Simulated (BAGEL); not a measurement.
**P2 (diphosphorus) at FCI/STO-3G (density fitting with qzvpp-jkfit)**

Aim: the vertical ionisation energy of P2 (diphosphorus) at FCI/STO-3G (density fitting with qzvpp-jkfit), from 2 runs. 

The results are computed with BAGEL 1.2.2.

1 further run of the same task is left out (set aside as unsound or not needed). Runs told in other sessions of the task aren't counted.

**Experimental background.**

NIST CCCBDB quotes, for the gas: vertical ionisation energy 10.62 eV.

The runs below are set against these values where they give the same quantity.

## (1) The molecule

P2: 2 atoms, total charge 0, spin state singlet. SMILES: `P#P`. The bond length is the measured one.

Bond lengths: P1–P2 1.893 Å.

## (2) A single-point energy at FCI/STO-3G (density fitting with qzvpp-jkfit)

File input.json:

```json
{ "bagel": [

{
  "title": "molecule",
  "basis": "sto-3g",
  "df_basis": "qzvpp-jkfit",
  "angstrom": "true",
  "geometry": [
    { "atom": "P", "xyz": [    0.000000,    0.000000,    0.000000 ] },
    { "atom": "P", "xyz": [    0.000000,    0.000000,    1.893400 ] }
  ]
},
{
  "title": "hf",
  "charge": 0
},
{
  "title": "fci",
  "nstate": 1,
  "charge": 0,
  "ncore": 10
}

]}
```

The run is started by

```sh
$ BAGEL_NUM_THREADS=1 BAGEL input.json > input.out
```

Log:

```text
* using 1 threads per process

  ===============================================================
  ===============================================================

  *** Geometry ***

  { "atom" : "P", "xyz" : [      0.000000,      0.000000,      0.000000 ] },
  { "atom" : "P", "xyz" : [      0.000000,      0.000000,      3.578007 ] },

  Number of auxiliary basis functions:      256

  Since a DF basis is specified, we compute 2- and 3-index integrals:
    o Being stored without compression. Storage requirement is 0.001 GB

  Number of basis functions:       18
  Number of electrons      :       30

    * METHOD: MOLECULE                             0.04

  *** RHF ***

  === Nuclear Repulsion ===
    62.8841620369

      * DIIS with orbital gradients will be used.

  === RHF iteration (sto-3g) ===
      0       -673.75618623          0.00138352           0.00
      1       -673.75626061          0.00010372           0.00
      2       -673.75626112          0.00000392           0.00
      3       -673.75626112          0.00000039           0.00
      4       -673.75626112          0.00000001           0.00
      5       -673.75626112          0.00000000           0.00
    * SCF iteration converged.

    * Permanent dipole moment:
           (   -0.000000,     0.000000,     0.000000) a.u.

    * METHOD: HF                                   0.04

  ---------------------------
        FCI calculation
  ---------------------------

  Performs exactly the same way as Knowles & Handy 1984 CPL

  o alpha-beta strings
      length:           112
  o size of the space
      determinant space:  3136
      spin-adapted space: 1176

  o single displacement lists (alpha)
      length:          1120
  o single displacement lists (beta)
      length:          1120

     guess   0:   closed 11111...             open ........

  === FCI iteration ===

      0  0      -673.75626112     7.48e-03      0.00
      1  0      -673.87440330     3.53e-03      0.00
      2  0      -673.90087533     1.21e-03      0.00
      3  0      -673.90382851     5.71e-04      0.00
      4  0      -673.90439174     2.28e-04      0.00
      5  0      -673.90449369     7.09e-05      0.00
      6  0      -673.90450199     1.64e-05      0.00
      7  0      -673.90450238     5.31e-06      0.00
      8  0      -673.90450243     1.66e-06      0.00
      9  0      -673.90450243     5.54e-07      0.00
     10  0      -673.90450243     1.67e-07      0.00
     11  0      -673.90450243     4.23e-08      0.00
     12  0      -673.90450243     1.20e-08      0.00
     13  0      -673.90450243     3.52e-09      0.00
     14  0      -673.90450243     1.17e-09      0.00
     15  0      -673.90450243     6.12e-10      0.00
     16  0      -673.90450243     1.28e-10      0.00
     17  0 *    -673.90450243     2.29e-11      0.00

     * ci vector, state   0, <S^2> = 0.0000
       22222...    -0.9209378778
       2222.2..     0.1128699309
       222.2.2.     0.1128699309
       222.22..     0.0964526082
       2222..2.     0.0964526082
       2222.ba.    -0.0863380612
       2222.ab.    -0.0863380612
       222.2ab.     0.0863380612
       222.2ba.     0.0863380612
       222ba2..     0.0863380612
       222ab2..     0.0863380612
       222ab.2.    -0.0863380612
       222ba.2.    -0.0863380612
       222..22.    -0.0752613655
       2.2222..     0.0501780624
       2.222.2.     0.0501780624
       22.22..2     0.0500230099

    * METHOD: FCI                                  0.03

  ===============================================================
```

Wall time 0.24 s (1 thread of Arm Neoverse V1, shared host).

## (3) The doublet cation at the same level

File input.json:

```json
{ "bagel": [

{
  "title": "molecule",
  "basis": "sto-3g",
  "df_basis": "qzvpp-jkfit",
  "angstrom": true,
  "geometry": [
    { "atom": "P", "xyz": [    0.000000,    0.000000,    0.000000 ] },
    { "atom": "P", "xyz": [    0.000000,    0.000000,    1.893400 ] }
  ]
},
{ "title": "hf", "charge": 2 },
{ "title": "fci", "nstate": 1, "charge": 1, "ncore": 10, "nspin": 1 }

]}
```

The run is started by

```sh
$ BAGEL_NUM_THREADS=1 BAGEL input.json > input.out
```

Log:

```text
* using 1 threads per process

  ===============================================================
  ===============================================================

  *** Geometry ***

  { "atom" : "P", "xyz" : [      0.000000,      0.000000,      0.000000 ] },
  { "atom" : "P", "xyz" : [      0.000000,      0.000000,      3.578007 ] },

  Number of auxiliary basis functions:      256

  Since a DF basis is specified, we compute 2- and 3-index integrals:
    o Being stored without compression. Storage requirement is 0.001 GB

  Number of basis functions:       18
  Number of electrons      :       30

    * METHOD: MOLECULE                             0.04

  *** RHF ***

  === Nuclear Repulsion ===
    62.8841620369

      * DIIS with orbital gradients will be used.

  === RHF iteration (sto-3g) ===
      0       -672.94503049          0.00677311           0.00
      1       -672.95198768          0.00092963           0.00
      2       -672.95230922          0.00012661           0.00
      3       -672.95231541          0.00000114           0.00
      4       -672.95231542          0.00000004           0.00
      5       -672.95231542          0.00000000           0.00
    * SCF iteration converged.

    * Permanent dipole moment:
           (   -0.000000,    -0.000000,    -0.000000) a.u.

    * METHOD: HF                                   0.04

  ---------------------------
        FCI calculation
  ---------------------------

  Performs exactly the same way as Knowles & Handy 1984 CPL

  o alpha-beta strings
      length:           126
  o size of the space
      determinant space:  3920
      spin-adapted space: 2352

  o single displacement lists (alpha)
      length:          1120
  o single displacement lists (beta)
      length:          1400

     guess   0:   closed 1111....             open ....1...

  === FCI iteration ===

      0  0      -673.54387268     5.79e-03      0.00
      1  0      -673.64424814     2.49e-03      0.00
      2  0      -673.66062813     8.05e-04      0.00
      3  0      -673.66199113     2.69e-04      0.00
      4  0      -673.66216699     1.15e-04      0.00
      5  0      -673.66219458     5.64e-05      0.00
      6  0      -673.66220218     1.70e-05      0.00
      7  0      -673.66220290     4.79e-06      0.00
      8  0      -673.66220296     1.74e-06      0.00
      9  0      -673.66220297     7.21e-07      0.00
     10  0      -673.66220297     2.80e-07      0.00
     11  0      -673.66220297     8.46e-08      0.00
     12  0      -673.66220297     2.88e-08      0.00
     13  0      -673.66220297     7.95e-09      0.00
     14  0      -673.66220297     2.16e-09      0.00
     15  0      -673.66220297     6.45e-10      0.00
     16  0      -673.66220297     1.75e-10      0.00
     17  0 *    -673.66220297     4.04e-11      0.00

     * ci vector, state   0, <S^2> = 0.7500
       2222a...     0.9386947297
       222.a2..     0.1954541952
       222a.ba.     0.1291101080
       222b.aa.     0.0801506494
       2.22a.2.     0.0683337998
       22a2..ab     0.0609660739
       22.2a..2     0.0561511329
       2ab22.a.    -0.0551723106
       2.22a2..     0.0547055458
       22b2..aa    -0.0545656705
       22abaa.b     0.0535578494
       ab222.a.    -0.0511831249
       22baab.a     0.0506703147

    * METHOD: FCI                                  0.03

  ===============================================================
```

Wall time 0.24 s (1 thread of Arm Neoverse V1, shared host).

## (4) Outcome

Level: FCI/STO-3G (density fitting with qzvpp-jkfit), 10 core orbitals frozen.

```
                                          quantity          value
                          singlet P2: total energy  -673.90450 Eh
                      doublet cation: total energy  -673.66220 Eh
vertical ionisation energy (to the doublet cation)       6.593 eV
```

What this shows: The vertical ionisation energy comes to 6.59 eV (152 kcal/mol). The measured vertical value is 10.62 eV (NIST CCCBDB): this level is 4.03 eV (38 %) too low. In a minimal basis such a difference can be off by several eV, whatever the method.
